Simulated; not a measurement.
Task: Pt (fcc (Cu type), space group No. 225) is relaxed with r²SCAN in a plane-wave PAW code. What lattice parameters of the conventional cell result?

Result: a = 3.940 Å.

Measured, for comparison: a (Å) 3.913 [static lattice; 0 K; as given in Daniel Mejia-Rodriguez, S. B. Trickey, Physical review. B. (2018), arXiv:1807.09216] against 3.940. The calculation is for a static lattice.

Space group Fm-3m (fcc (Cu type)). The r²SCAN relaxation kept the symmetry of its start. The run is not spin-polarised. Spin–orbit coupling is left out wherever it is not named.

Potentials: the earlier of the program's two PAW sets. The files were generated under PBE; for other functionals the program regenerates the frozen cores, and for LDA and PBEsol the local potential too.
